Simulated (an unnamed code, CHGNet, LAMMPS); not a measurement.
# Vacancy formation energy of fcc Ni: levels of theory against measurement

Reference value: 1.79 eV (measured, no zero-point or thermal correction, monovacancy; as tabulated in Nandi et al. (2010), arXiv:0904.3859).

**Question.** What do MEAM Ni.meam, CHGNet 0.3.0, PBE, r²SCAN give, and how far is each from the reference?

**Answer.** 
```tsv
level (code)	value (eV)	difference (eV)
MEAM Ni.meam (LAMMPS)	1.45	-0.34
CHGNet 0.3.0	1.23	-0.56
PBE (unnamed code)	1.48	-0.31
r²SCAN (unnamed code)	1.53	-0.26
```

Of the ranked levels r²SCAN (-0.26 eV) comes nearest. Farthest off among them: CHGNet 0.3.0 (-0.56 eV). All 4 levels lie below the reference.

Sites in the supercell: MEAM Ni.meam 256, CHGNet 0.3.0 108, PBE 108, r²SCAN 108. Each level is taken at its own relaxed cell. The unnamed code's density-functional and Hartree–Fock values are scalar-relativistic unless marked +SOC, with PAW data made under PBE.

Empirical potentials (MEAM Ni.meam) are fitted to chosen data: where that held the value shown, agreement is built in, and what lay outside the fit can be far off. Machine-learned potentials (CHGNet 0.3.0) are trained on DFT data: having the perfect crystal in that data does not ensure a good vacancy energy.

Differences are worked out from the printed values.

The unnamed code is a first-principles code.
